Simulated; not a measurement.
# AlH3 (triplet): one geometry, many settings at distance Al1–H2 = 1.243 Å

What do other methods and options give for AlH3 (triplet) at this geometry, and how long do they take?

Program: an electronic-structure code, Gaussian basis. Level of theory: the settings change from run to run. These are calculated values, not measurements.

16 further runs of the same task are left out: 12 that didn't finish, 4 set aside as unsound or not needed.

**1. What is computed**

The geometry derives from a PBE0/def2-TZVP stationary point (not a proven minimum). One bond is set to the value named and the two fragments are kept rigid.

4 atoms, charge 0, spin multiplicity 3.

Atoms are counted from 1 here; the program's logs count them from 0.

Bond lengths: Al1–H2 1.243 Å, H3–H4 0.841 Å.

**2. CISD/6-31G**

in.yaml reads:

```yaml
crystal:
  periodic: [false, false, false]
  atoms:
    - {symbol: Al, position_ang: [0.000000, 0.063816, -0.100455]}
    - {symbol: H, position_ang: [0.000000, -1.067562, -0.615267]}
    - {symbol: H, position_ang: [0.420650, -0.320370, 1.652169]}
    - {symbol: H, position_ang: [-0.420650, -0.320370, 1.652169]}
basis:
  gaussian: {orbitals: 6-31G}
magnetization: {spin_polarized: false, initial_magnetization: 2}
correlation: {active_space: {ras: {orbitals: [7, 2, 10], electrons: 16, max_holes: 2, max_particles: 2}, fixed_orbitals: true}}
output: {forces: true}
```

Started as:

```bash
> dft run in.yaml --threads 1 --pin off --events-out ev --progress --plain --max-ram 2393MiB
```

Log:

```text
Functional definition: HF
  name "HF"
  cite "Fock, Z. Phys. 61, 126 (1930) doi:10.1007/BF01340294"
  parent pbe
  exchange = exact_x
  correlation = 0
235 factors; integrals over basis functions are off by at most 9.3e-4 eV
mean field evaluation 1: about -6623.7206 eV, gradient 8.4e0 eV
mean field evaluation 2: about -6623.7243 eV, gradient 8.4e0 eV
mean field evaluation 4: about -6624.4809 eV, gradient 5.1e-1 eV
mean field evaluation 8: about -6624.4875 eV, gradient 1.3e-3 eV
mean field -6624.48751748 eV, -243.4454260284 hartree, gradient 9.1e-6 eV, S^2 2.000000; 0 other end points of the search recorded, 0 dependent functions left out
reference -6624.48751748 eV, -243.4454260284 hartree; 9, 7 occupied and 10, 12 virtual orbitals, 235 factors
state -6626.00936695 eV, -243.5013529649 hartree
the calculation of the forces begins
Total energy: -6626.00936695 eV, -243.5013529649 hartree
Atom 0 at     0.000000     0.063816    -0.100455 Å, force    -0.000000     9.350062     3.122532 eV/Å
Atom 1 at     0.000000    -1.067562    -0.615267 Å, force     0.000000    -9.101072    -4.081040 eV/Å
Atom 2 at     0.420650    -0.320370     1.652169 Å, force    -0.819966    -0.124495     0.479254 eV/Å
Atom 3 at    -0.420650    -0.320370     1.652169 Å, force     0.819966    -0.124495     0.479254 eV/Å
Dipole moment:     0.000000     0.003451     0.202191 e Å
```

Run time: 1.3 s. Hardware: 1 thread of Arm Neoverse V1, shared host.

From the report: 21,994 determinants.

**3. CCSDT/aug-cc-pVDZ**

in.yaml reads:

```yaml
crystal:
  periodic: [false, false, false]
  atoms:
    - {symbol: Al, position_ang: [0.000000, 0.063816, -0.100455]}
    - {symbol: H, position_ang: [0.000000, -1.067562, -0.615267]}
    - {symbol: H, position_ang: [0.420650, -0.320370, 1.652169]}
    - {symbol: H, position_ang: [-0.420650, -0.320370, 1.652169]}
basis:
  gaussian: {orbitals: aug-cc-pVDZ}
magnetization: {spin_polarized: true, initial_magnetization: 2}
hamiltonian: {xc: {name: B3LYP}}
correlation: {method: ccsdt, electrons: outside_noble_gas}
output: {forces: true}
```

Launched as before.

Log, shortened:

```text
Functional definition: B3LYP
  name "B3LYP"
  cite "Stephens, Devlin, Chabalowski & Frisch, J. Phys. Chem. 98, 11623 (1994) doi:10.1021/j100096a001"
  cite "Becke, Phys. Rev. A 38, 3098 (1988) doi:10.1103/PhysRevA.38.3098"
  cite "Lee, Yang & Parr, Phys. Rev. B 37, 785 (1988) doi:10.1103/PhysRevB.37.785"
  cite "Vosko, Wilk & Nusair, Can. J. Phys. 58, 1200 (1980) doi:10.1139/p80-159"
[...]
907 factors; integrals over basis functions are off by at most 2.4e-7 eV
[...]
mean field -6641.45520709 eV, -244.0689771204 hartree, gradient 2.7e-6 eV, S^2 2.001184; 0 other end points of the search recorded, 0 dependent functions left out
5 core orbitals not correlated: weight in the atoms' cores, before any rotation towards them, 1.000 or more for the frozen orbitals, at most 0.000 for the correlated occupied ones
reference -6625.56998873 eV, -243.4852061133 hartree; 4, 2 occupied and 45, 47 virtual orbitals, 907 factors
second order -2.07176323 eV of doubles, -0.10178318 eV of singles
cycle   1  -2.58978941 eV  change   -4.2e-1 eV  update   5.1e-2
[...]
cycle  14  -2.80069010 eV  change    2.1e-7 eV  update   2.0e-7
[...]
Total energy: -6628.37067883 eV, -243.5881295761 hartree
Atom 0 at     0.000000     0.063816    -0.100455 Å, force     0.000000     8.701683     3.715455 eV/Å
Atom 1 at     0.000000    -1.067562    -0.615267 Å, force    -0.000000    -8.659909    -3.958266 eV/Å
Atom 2 at     0.420650    -0.320370     1.652169 Å, force    -0.087376    -0.020887     0.121406 eV/Å
Atom 3 at    -0.420650    -0.320370     1.652169 Å, force     0.087376    -0.020887     0.121406 eV/Å
Dipole moment:     0.000000     0.004485     0.123995 e Å
```

Wall time 66 s (1 thread of Arm Neoverse V1, shared host); peak memory 0.81 GiB.

From the report: ⟨S²⟩ of the determinant 2.001 (pure triplet: 2.00); correlation -2.8007 eV; T1 0.021; largest double amplitude 0.02. The orbitals are Kohn-Sham ones, so correlation energy and T1 don't compare with those on Hartree-Fock orbitals.

**4. CCSDTQ on UHF/STO-3G**

in.yaml: that of step 3 with these lines changed.

```diff
@@ -8,6 +8,4 @@
 basis:
-  gaussian: {orbitals: aug-cc-pVDZ}
+  gaussian: {orbitals: STO-3G}
 magnetization: {spin_polarized: true, initial_magnetization: 2}
-hamiltonian: {xc: {name: B3LYP}}
-correlation: {method: ccsdt, electrons: outside_noble_gas}
-output: {forces: true}
+correlation: {method: ccsdtq, electrons: all}
```

The command is unchanged.

Log, shortened:

```text
Functional definition: HF
  name "HF"
  cite "Fock, Z. Phys. 61, 126 (1930) doi:10.1007/BF01340294"
  parent pbe
[...]
181 factors; integrals over basis functions are off by at most 3.5e-8 eV
[...]
mean field -6543.27949026 eV, -240.4610860730 hartree, gradient 8.5e-6 eV, S^2 2.000196; 0 other end points of the search recorded, 0 dependent functions left out
reference -6543.27949026 eV, -240.4610860730 hartree; 9, 7 occupied and 3, 5 virtual orbitals, 181 factors
second order -0.85866554 eV of doubles, -0.00000000 eV of singles
cycle   1  -1.10239454 eV  change   -2.4e-1 eV  update   4.3e-2
[...]
cycle  12  -1.27556735 eV  change   -1.2e-6 eV  update   9.7e-7
Total energy: -6544.55505761 eV, -240.5079623084 hartree
```

Wall time 66 s (1 thread of Arm Neoverse V1, shared host); peak memory 0.89 GiB.

From the report: ⟨S²⟩ of the determinant 2.000 (pure triplet: 2.00); correlation -1.2756 eV; T1 0.005; largest double amplitude 0.07.

**5. The runs in one table**

| level | correlated | functions | energy (eV) | time |
| --- | --- | --- | --- | --- |
| CISD/6-31G | all | 19 | -6626.0094 | 1.3 s |
| CCSDT/aug-cc-pVDZ (on B3LYP orbitals) | outside noble gas | 54 | -6628.3707 | 66 s |
| CCSDTQ on UHF/STO-3G | all | 12 | -6544.5551 | 66 s |

**6. Summary of results**

```
quantity                       value
    runs                           3
quickest           CISD/6-31G, 1.3 s
 slowest  CCSDTQ on UHF/STO-3G, 66 s
```

What this shows: Total energies in different bases, with other cores or another treatment of relativity can't be set against each other. CCSDTQ on UHF/STO-3G took 51 times as long as CISD/6-31G; the jobs differ in more than the method.
